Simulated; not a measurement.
**NH+ (doublet): correlated methods under varied settings**

Aim: run NH+ (doublet) at one geometry under a spread of methods and options, and see what each costs and gives.

Computed with an electronic-structure code, Gaussian basis. Level: the settings change from run to run.

13 further runs of the same task are left out: 1 that didn't finish, 12 set aside as unsound or not needed.

## (1) What is computed

The geometry is a PBE0/def2-TZVP stationary point (not a proven minimum) of the parent state, kept for this charge and spin.

2 atoms, charge 1, spin multiplicity 2.

Atoms are counted from 1 here; the program's logs count them from 0.

Bond lengths: N1–H2 1.039 Å.

As a file:

```xyz
2
charge 1, multiplicity 2
N     0.0000    0.0000    0.0000
H     0.0000    0.0000    1.0385
```

## (2) CCSD on ROHF/aug-cc-pVDZ

Input file in.yaml:

```yaml
crystal:
  periodic: [false, false, false]
  atoms:
    - {symbol: N, position_ang: [0.000000, 0.000000, 0.000000]}
    - {symbol: H, position_ang: [0.000000, 0.000000, 1.038535]}
basis:
  gaussian: {orbitals: aug-cc-pVDZ}
total_charge: 1
magnetization: {spin_polarized: false, initial_magnetization: 1}
correlation: {method: ccsd, electrons: outside_noble_gas}
```

On the command line:

```console
$ dft run in.yaml --threads 1 --pin off --events-out ev --progress --plain --max-ram 2393MiB
```

Output (excerpt; [...] marks lines left out):

```text
Functional definition: HF
  name "HF"
  cite "Fock, Z. Phys. 61, 126 (1930) doi:10.1007/BF01340294"
  parent pbe
[...]
315 factors; integrals over basis functions are off by at most 9.0e-4 eV
[...]
mean field -1482.87576184 eV, -54.4946791183 hartree, gradient 6.4e-7 eV, S^2 0.750000; 2 other end points of the search recorded, 0 dependent functions left out
[...]
1 core orbitals not correlated: weight in the atoms' cores, before any rotation towards them, 1.000 or more for the frozen orbitals, at most 0.000 for the correlated occupied ones
reference -1482.87576184 eV, -54.4946791183 hartree; 3, 2 occupied and 28, 29 virtual orbitals, 315 factors
second order -2.40953161 eV of doubles, -0.08215471 eV of singles
cycle   1  -2.97852852 eV  change   -4.9e-1 eV  update   4.7e-2
[...]
cycle  11  -3.22859984 eV  change    8.4e-7 eV  update   2.1e-6
Total energy: -1486.10436168 eV, -54.6133279741 hartree
```

Wall time 0.3 s (1 thread of Arm Neoverse V2, shared host).

From the report: correlation -3.2286 eV; T1 0.016; largest double amplitude 0.10.

## (3) CCSDTQ on ROHF/6-31G

Input file in.yaml:

```yaml
crystal:
  periodic: [false, false, false]
  atoms:
    - {symbol: N, position_ang: [0.000000, 0.000000, 0.000000]}
    - {symbol: H, position_ang: [0.000000, 0.000000, 1.038535]}
basis:
  gaussian: {orbitals: 6-31G, point_charges: [{charge: 0.50, position_ang: [4.808, -0.889, 0.929]}]}
total_charge: 1
magnetization: {spin_polarized: false, initial_magnetization: 1}
correlation: {method: ccsdtq, electrons: all}
scf: {omitted_lower_state_checks: [cluster_reference]}
```

Same command.

Output (excerpt; [...] marks lines left out):

```text
Functional definition: HF
  name "HF"
  cite "Fock, Z. Phys. 61, 126 (1930) doi:10.1007/BF01340294"
  parent pbe
[...]
235 factors; integrals over basis functions are off by at most 2.6e-8 eV
[...]
mean field -1480.66113957 eV, -54.4132932510 hartree, gradient 4.9e-8 eV, S^2 0.750000; 5 other end points of the search recorded, 0 dependent functions left out
reference -1480.66113957 eV, -54.4132932510 hartree; 4, 3 occupied and 7, 8 virtual orbitals, 235 factors
second order -1.32137999 eV of doubles, -0.01913240 eV of singles
cycle   1  -1.66908814 eV  change   -3.3e-1 eV  update   4.6e-2
[...]
cycle  17  -1.91568621 eV  change    5.6e-7 eV  update   3.5e-7
Total energy: -1482.57682578 eV, -54.4836934209 hartree
Checks for a lower state left out: cluster_reference
```

Run time: 2.4 s. Hardware: 1 thread of Arm Neoverse V2, shared host.

From the report: correlation -1.9157 eV; T1 0.010; largest double amplitude 0.11.

## (4) MRCISD+Q(relaxed)(1,2)/STO-3G

Input file in.yaml:

```yaml
crystal:
  periodic: [false, false, false]
  atoms:
    - {symbol: N, position_ang: [0.000000, 0.000000, 0.000000]}
    - {symbol: H, position_ang: [0.000000, 0.000000, 1.038535]}
basis:
  gaussian: {orbitals: STO-3G, fitting: {mean_field: def2-universal-jkfit}}
total_charge: 1
magnetization: {spin_polarized: false, initial_magnetization: 1}
correlation: {method: fic_mrcisd_q_relaxed, electrons: all, active_space: {window: {electrons: 1, orbitals: 2}, states: [{multiplicity: 2, weights: [0.5, 1]}]}}
```

Launched as before.

Output (excerpt; [...] marks lines left out):

```text
Functional definition: HF
  name "HF"
  cite "Fock, Z. Phys. 61, 126 (1930) doi:10.1007/BF01340294"
  parent pbe
[...]
95 factors; integrals over basis functions are off by at most 4.4e-3 eV
[...]
mean field -1464.69415633 eV, -53.8265174398 hartree, gradient 1.2e-7 eV, S^2 0.750000; 2 other end points of the search recorded, 0 dependent functions left out
reference -1464.69415633 eV, -53.8265174398 hartree; 4, 3 occupied and 2, 3 virtual orbitals, 95 factors
state -1464.69415633 eV, -53.8265174398 hartree
state -1464.69415633 eV, -53.8265174398 hartree
contracted CI cycle   1: correlation 0.00000000 eV, 0.0000000000 hartree, residual 6.45e0 eV
contracted CI cycle   2: correlation -0.94704491 eV, -0.0348032583 hartree, residual 2.15e0 eV
contracted CI cycle   3: correlation -1.04989190 eV, -0.0385828157 hartree, residual 9.87e-1 eV
[...]
contracted CI cycle   5: correlation -1.07263468 eV, -0.0394185973 hartree, residual 3.81e-1 eV
contracted CI cycle   6: correlation -1.07429279 eV, -0.0394795319 hartree, residual 1.97e-1 eV
contracted CI cycle   7: correlation -1.07455927 eV, -0.0394893246 hartree, residual 8.44e-2 eV
contracted CI cycle   8: correlation -1.07457904 eV, -0.0394900513 hartree, residual 7.89e-3 eV
contracted CI cycle   9: correlation -1.07457980 eV, -0.0394900792 hartree, residual 2.46e-3 eV
contracted CI cycle  10: correlation -1.07457982 eV, -0.0394900800 hartree, residual 2.59e-4 eV
state -1464.69415633 eV, -53.8265174398 hartree; corrected -1465.80892139 eV, -53.8674843002 hartree
state -1464.69415633 eV, -53.8265174398 hartree; corrected -1465.80892139 eV, -53.8674843002 hartree
an earlier search ended where averaged states of different weights were degenerate, so these states were given the mean of their weights and the orbitals were optimised with it
Total energy: -1465.80892139 eV, -53.8674843002 hartree
```

It took 0.18 s on 1 thread of Arm Neoverse V2, shared host.

From the report: 1 determinant; active occupations (of the averaged states) 0.50, 0.50.

## (5) BCCD on UHF/STO-3G

Input file in.yaml:

```yaml
crystal:
  periodic: [false, false, false]
  atoms:
    - {symbol: N, position_ang: [0.000000, 0.000000, 0.000000]}
    - {symbol: H, position_ang: [0.000000, 0.000000, 1.038535]}
basis:
  gaussian: {orbitals: STO-3G}
total_charge: 1
magnetization: {spin_polarized: true, initial_magnetization: 1}
correlation: {method: bccd, electrons: valence}
output: {forces: true}
```

Same command.

Output (excerpt; [...] marks lines left out):

```text
Functional definition: HF
  name "HF"
  cite "Fock, Z. Phys. 61, 126 (1930) doi:10.1007/BF01340294"
  parent pbe
[...]
71 factors; integrals over basis functions are off by at most 1.4e-5 eV
[...]
mean field -1464.92468478 eV, -53.8349892040 hartree, gradient 9.3e-6 eV, S^2 1.200286; 8 other end points of the search recorded, 0 dependent functions left out
determinant -1464.92468478 eV, -53.8349892040 hartree, with singles and doubles -1465.83449668 eV, -53.8684241747 hartree
determinant -1463.28470550 eV, -53.7747210772 hartree, with singles and doubles -1465.45028572 eV, -53.8543046824 hartree
determinant -1463.26769310 eV, -53.7740958830 hartree, with singles and doubles -1462.16393044 eV, -53.7335333533 hartree
determinant -1464.92468478 eV, -53.8349892040 hartree, with singles and doubles -1465.78070547 eV, -53.8664473840 hartree
determinant -1463.28470550 eV, -53.7747210772 hartree, with singles and doubles -1465.85018513 eV, -53.8690007146 hartree
determinant -1463.26769310 eV, -53.7740958830 hartree, with no singles and doubles
1 core orbitals not correlated: weight in the atoms' cores, before any rotation towards them, 1.000 or more for the frozen orbitals, at most 0.000 for the correlated occupied ones
reference -1464.92468478 eV, -53.8349892040 hartree; 3, 2 occupied and 2, 3 virtual orbitals, 71 factors
second order -0.42661052 eV of doubles, -0.00000000 eV of singles
cycle   1  -0.99225899 eV  change   -1.4e-1 eV  update   3.1e-2
[...]
cycle  21  -0.85568517 eV  change    8.8e-7 eV  update   3.0e-7
[...]
Total energy: -1465.78036995 eV, -53.8664350542 hartree
Atom 0 at     0.000000     0.000000     0.000000 Å, force     0.000000     0.000002    -5.816956 eV/Å
Atom 1 at     0.000000     0.000000     1.038535 Å, force     0.000000    -0.000001     5.816956 eV/Å
Dipole moment:    -0.000000     0.000003     0.354288 e Å
```

Wall time 0.3 s (1 thread of Arm Neoverse V2, shared host).

From the report: ⟨S²⟩ of the determinant 1.200 (pure doublet: 0.75); correlation -0.8557 eV; largest double amplitude 0.11.

## (6) All runs side by side

Where basis and cores are those of an earlier FCI/aug-cc-pVDZ run (-1486.1732 eV), and the state is the same kind, the miss against it is given.

| level | correlated | functions | energy (eV) | from FCI (meV) | time |
| --- | --- | --- | --- | --- | --- |
| CCSD on ROHF/aug-cc-pVDZ | outside noble gas | 32 | -1486.1044 | 68.8 | 0.3 s |
| CCSDTQ on ROHF/6-31G (beside a point charge) | all | 11 | -1482.5768 |  | 2.4 s |
| MRCISD+Q(relaxed)(1,2)/STO-3G (mean of several states) | all | 6 | -1465.8089 |  | 0.18 s |
| BCCD on UHF/STO-3G | valence | 6 | -1465.7804 |  | 0.3 s |

## (7) Summary of results

| quantity | value |
| --- | --- |
| runs | 4 |
| quickest | MRCISD+Q(relaxed)(1,2)/STO-3G (mean of several states), 0.18 s |
| slowest | CCSDTQ on ROHF/6-31G (beside a point charge), 2.4 s |

Total energies in different bases, with other cores or another treatment of relativity can't be set against each other. CCSDTQ on ROHF/6-31G (beside a point charge) took 13 times as long as MRCISD+Q(relaxed)(1,2)/STO-3G (mean of several states); the jobs differ in more than the method.
